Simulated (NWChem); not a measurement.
# B3LYP/6-31G(d) (Cartesian functions) run of HCl (hydrogen chloride)

We compute energy and forces of HCl (hydrogen chloride). 

Program for the calculation: NWChem 7.3.0.

**Experimental background.**

From NIST CCCBDB, for the gas: dipole moment 1.08 D.

The runs below are set against these values where they give the same quantity.

## 1. The system as given

The species is HCl (2 atoms), meant as a singlet with charge 0. SMILES: `Cl`. The shape is that of a PBE0-D4/def2-TZVP optimisation.

Bond lengths: Cl1–H2 1.279 Å.

## 2. Energy and gradient at B3LYP/6-31G(d) (Cartesian functions)

run.nw reads:

```
start run
title "ClH"
memory total 2200 mb
charge 0

geometry units au noautosym nocenter noautoz
  Cl  1.03179046 -0.33731611  0.53063510
  H  -1.03179046  0.33731611 -0.53063510
end

basis
  * library 6-31G*
end

dft
  xc b3lyp
  grid xfine
  convergence energy 1e-08
  iterations 100
  mulliken
  noprint "final vectors analysis"
end

task dft gradient
```

Launch:

```bash
$ nwchem run.nw > run.out
```

The log of the run:

```text
[...]
          Wavefunction type:  closed shell.
          No. of atoms     :     2
          No. of electrons :    18
[...]
          Charge           :     0
          Spin multiplicity:     1
[...]
          AO basis - number of functions:    21
[...]
              XC Information
              --------------
                         B3LYP Method XC Potential
                     Hartree-Fock (Exact) Exchange  0.200
                        Slater Exchange Functional  0.800 local
                    Becke 1988 Exchange Functional  0.720 non-local
              Lee-Yang-Parr Correlation Functional  0.810
                  VWN I RPA Correlation Functional  0.190 local
[...]
 d= 0,ls=0.0,diis     1   -460.7749323999 -4.68D+02  2.63D-02  2.42D-01     0.3
[...]
 d= 0,ls=0.0,diis     7   -460.7956290841 -2.06D-09  1.80D-07  7.19D-12     1.3
         Total DFT energy =     -460.795629084082
      One electron energy =     -649.866269996817
           Coulomb energy =      210.643883172188
    Exchange-Corr. energy =      -28.608019226963
 Nuclear repulsion energy =        7.034776967509
[...]
      Total Density - Mulliken Population Analysis
     ---------------------------------------------
    Atom       Charge   Shell Charges
 -----------   ------   -------------------------------------------------------
    1 Cl  17    17.23   2.00  1.99  5.97  1.46  3.62  0.55  1.65 -0.02
    2 H    1     0.77   0.49  0.28
[...]
  wavefunction    = closed shell
                         DFT ENERGY GRADIENTS
    atom               coordinates                        gradient
                 x          y          z           x          y          z
   1 Cl      1.031790  -0.337316   0.530635   -0.005714   0.001868  -0.002939
   2 H      -1.031790   0.337316  -0.530635    0.005714  -0.001868   0.002939
[...]
```

It took 2.1 s on 1 thread of AMD EPYC 7B13 (Zen 3), shared host; peak memory 0.11 GiB.

## 3. Outcome

At B3LYP/6-31G* (Cartesian functions):

| quantity | value |
| --- | --- |
| total energy | -460.79563 Eh |
| dipole moment | 1.46 D |
| largest force on an atom | 0.344 eV/Å |

**Reading.** The largest force is 0.34 eV/Å: the shape isn't a stationary point for this species at this level. The measured dipole moment is 1.08 D (NIST CCCBDB); the computed value is 0.38 D (35 %) too high.
